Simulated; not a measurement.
# CH3Cl (chloromethane) at CCSD/def2-TZVPP

What is the vertical ionisation energy of CH3Cl (chloromethane) at CCSD/def2-TZVPP? 

Program for the calculation: unnamed code.

44 further runs of the same task are left out: 44 set aside as unsound or not needed.

**Experimental background.**

NIST CCCBDB quotes, for the gas: vertical ionisation energy 11.29 eV.

The results are compared with them further down.

## 1. The molecule

CH3Cl: 5 atoms, total charge 0, spin state singlet. SMILES: `CCl`. Geometry: relaxed at PBE0-D4/def2-TZVP.

Bond lengths: C1–Cl2 1.773 Å, C1–H3 1.087 Å, C1–H4 1.088 Å, C1–H5 1.088 Å. Angles: Cl2–C1–H3 108.7°, Cl2–C1–H4 108.7°, Cl2–C1–H5 108.6°, H3–C1–H4 110.3°, H3–C1–H5 110.3°, H4–C1–H5 110.3°.

## 2. The energy at CCSD/def2-TZVPP

Input file run.yaml:

```yaml
crystal:
  periodic: [false, false, false]
  atoms:
    - {symbol: C, position_ang: [-0.120900, 0.010000, 0.051300]}
    - {symbol: Cl, position_ang: [1.469400, -0.290800, -0.672500]}
    - {symbol: H, position_ang: [-0.284800, -0.715400, 0.844700]}
    - {symbol: H, position_ang: [-0.880000, -0.097100, -0.720100]}
    - {symbol: H, position_ang: [-0.133800, 1.019700, 0.455100]}
basis:
  gaussian: {orbitals: def2-TZVPP}
correlation: {method: ccsd, frozen_orbitals: {C: 1, Cl: 5, H: 0}}
total_charge: 0
scf: {omitted_lower_state_checks: [cluster_reference, increment]}
accuracy: high
```

Launch:

```bash
$ dft run run.yaml --threads 1 --pin off --max-ram 3480MiB --events-out events.jsonl --progress --plain --runs-dir runs
```

What it wrote, shortened:

```text
Warning: RAYON_NUM_THREADS=1 ignored (pool sized by the plan → 1); use --threads N
Functional definition: HF
  name "HF"
[...]
1908 factors; integrals over basis functions are off by at most 4.0e-9 eV
[...]
mean field -13582.31727388 eV, -499.1409533899 hartree, gradient 1.7e-8 eV, S^2 0.000000; 0 other end points of the search recorded, 0 dependent functions left out
6 core orbitals not correlated: weight in the atoms' cores, before any rotation towards them, 1.000 or more for the frozen orbitals, at most 0.000 for the correlated occupied ones
reference -13582.31727388 eV, -499.1409533899 hartree; 7, 7 occupied and 102, 102 virtual orbitals, 1908 factors
second order -10.15151383 eV of doubles, -0.00000000 eV of singles
cycle   1  -10.71767235 eV  change   -5.7e-1 eV  update   5.8e-2
[...]
cycle  19  -10.99885787 eV  change   -1.1e-9 eV  update  4.7e-10
Total energy: -13593.31613175 eV, -499.5451539613 hartree
Checks for a lower state left out: cluster_reference, increment
```

Run time: 12 s. Hardware: 1 thread of Arm Neoverse V2, shared host; peak memory 1 GiB.

## 3. The doublet cation

Input file job.yaml:

```yaml
crystal:
  periodic: [false, false, false]
  atoms:
    - {symbol: C, position_ang: [-0.120900, 0.010000, 0.051300]}
    - {symbol: Cl, position_ang: [1.469400, -0.290800, -0.672500]}
    - {symbol: H, position_ang: [-0.284800, -0.715400, 0.844700]}
    - {symbol: H, position_ang: [-0.880000, -0.097100, -0.720100]}
    - {symbol: H, position_ang: [-0.133800, 1.019700, 0.455100]}
basis:
  gaussian: {orbitals: def2-TZVPP}
accuracy: high
total_charge: 1
correlation: {method: ccsd, frozen_orbitals: {C: 1, Cl: 5, H: 0}}
magnetization: {spin_polarized: true, initial_magnetization: 1}
scf: {omitted_lower_state_checks: [cluster_reference, increment]}
```

Launch:

```bash
$ dft run job.yaml --threads 1 --pin off --max-ram 3480MiB --events-out events.jsonl --progress --plain --runs-dir runs
```

What it wrote, shortened:

```text
Warning: RAYON_NUM_THREADS=1 ignored (pool sized by the plan → 1); use --threads N
[... 2 set-up lines as earlier in the session ...]
[...]
1908 factors; integrals over basis functions are off by at most 4.0e-9 eV
[...]
mean field -13572.05939346 eV, -498.7639832373 hartree, gradient 2.6e-10 eV, S^2 0.762411; 5 other end points of the search recorded, 0 dependent functions left out
6 core orbitals not correlated: weight in the atoms' cores, before any rotation towards them, 1.000 or more for the frozen orbitals, at most 0.000 for the correlated occupied ones
reference -13572.05939346 eV, -498.7639832373 hartree; 7, 6 occupied and 102, 103 virtual orbitals, 1908 factors
second order -8.98851988 eV of doubles, -0.00000000 eV of singles
cycle   1  -9.69016946 eV  change   -7.0e-1 eV  update   6.8e-2
[...]
cycle  30  -10.02785032 eV  change  -4.3e-11 eV  update  6.7e-10
Total energy: -13582.08724378 eV, -499.1324999394 hartree
Checks for a lower state left out: cluster_reference, increment
```

Wall time 88 s (1 thread of Arm Neoverse V2, shared host); peak memory 2.1 GiB.

## 4. Outcome

At CCSD/def2-TZVPP, 6 core orbitals frozen:

| quantity | value |
| --- | --- |
| singlet CH3Cl: total energy | -499.54515 Eh |
| singlet CH3Cl: correlation energy (6 core orbitals frozen) | -404.2 mEh |
| singlet CH3Cl: T1 diagnostic | 0.008 |
| doublet cation: total energy | -499.13250 Eh |
| doublet cation: correlation energy (6 core orbitals frozen) | -368.5 mEh |
| doublet cation: ⟨S²⟩ of the reference determinant | 0.762 |
| doublet cation: T1 diagnostic | 0.021 |
| vertical ionisation energy (to the doublet cation) | 11.229 eV |

In words: Removing an electron at fixed nuclei costs 11.23 eV (259 kcal/mol). The measured vertical value is 11.29 eV (NIST CCCBDB): this level is 0.06 eV (0.5 %) too low.
